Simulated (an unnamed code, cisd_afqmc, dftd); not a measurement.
System: Si2H6, charge 0, singlet. Si2H6 (silylsilane, SMILES [SiH3][SiH3]).
B3LYP-D3(BJ)/def2-TZVP minimum from the unnamed code:
```xyz
8

Si     0.0002    -0.0110     1.1721
Si    -0.0002     0.0110    -1.1721
H     -0.0004     1.3752     1.6997
H     -1.2040    -0.7120     1.6803
H      1.2055    -0.7108     1.6798
H      0.0004    -1.3752    -1.6997
H     -1.2055     0.7108    -1.6798
H      1.2040     0.7120    -1.6803
```
Charge 0, spin multiplicity 1.

Wanted: enthalpy of formation at 298 K (by atomisation, with harmonic B3LYP-D3(BJ) thermal terms and the atoms' measured values of the G2/97 table; no spin-orbit terms), in kcal/mol. Radicals and triplets start from unrestricted determinants; spin-orbit coupling is neglected. Correlated methods leave the cores frozen. Rows without X2C or -DK are non-relativistic. AFQMC is phaseless with a CISD trial state; ± is one standard error, without the phaseless bias. Outlying blocks are dropped, and bars are widened where a walk drifts. Over all cases where full CI ran beside it in this data, AFQMC minus full CI had a median of +0.1 mEh and passed +0.4 mEh in a tenth of the cases. CBS(X,Y): correlation extrapolated as X^-3, Hartree-Fock from the larger set (Q,5: extrapolated as (X+1)exp(-9√X)). A bracket is a step between two methods taken in the basis named. Functionals run without relativity, which enters their misses. Double hybrids freeze cores in their MP2 part. '+ core + X2C': CCSD(T) terms for core correlation (cc-pwCVTZ, 1s frozen past Ne) and scalar relativity (cc-pVTZ-DK). For partners of very few electrons the exact lower level stands in for a higher one.

Measured: 19.1 kcal/mol, 79.9 kJ/mol (G2/97 table in ASE (Curtiss et al.)); atomic spin-orbit terms, which the calculations lack, would raise the computed values.

| level | program | enthalpy of formation at 298 K (kcal/mol) | error against that value |
|---|---|---|---|
| PBE0/def2-TZVPD | unnamed code | 27.0 | 7.9 |
| CAM-B3LYP/def2-TZVPD | unnamed code | 15.6 | -3.5 |
| B2GP-PLYP-D4/def2-TZVPD | unnamed code + dftd4 | 25.0 | 5.9 |
| CCSD/cc-pV(D+d)Z | unnamed code | 53.6 | 34.5 |
| CCSDT(Q)/cc-pV(D+d)Z | unnamed code | 50.8 | 31.7 |
| AFQMC/CISD/cc-pV(D+d)Z | cisd_afqmc | 50.4 ± 0.2 | 31.3 |
| CCSD(T)/CBS(cc-pV(Q+d)Z,cc-pV(5+d)Z) + [CCSDT(Q) - CCSD(T)]/cc-pV(D+d)Z + core + X2C | unnamed code | 15.3 | -3.8 |

The highest level lies far from the tabulated value, which was not checked at its source: another state or conformer, missing terms or a fault of the table are possible.
